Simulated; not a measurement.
### Question
Pt (fcc (Cu type), space group No. 225) is relaxed with DFT-PBE with PAW potentials. What lattice parameters of the conventional cell result?

### Answer
a = 3.970 Å.

Measured, for comparison: a (Å) 3.913 [static lattice; 0 K; as given in Daniel Mejia-Rodriguez, S. B. Trickey, Physical review. B. (2018), arXiv:1807.09216] against 3.970. The calculation is for a static lattice.

Space group Fm-3m (fcc (Cu type)). The PBE relaxation kept the symmetry of its start. No spin polarisation was allowed. Spin–orbit coupling is left out wherever it is not named.

Potentials: the later of the program's two PAW sets.
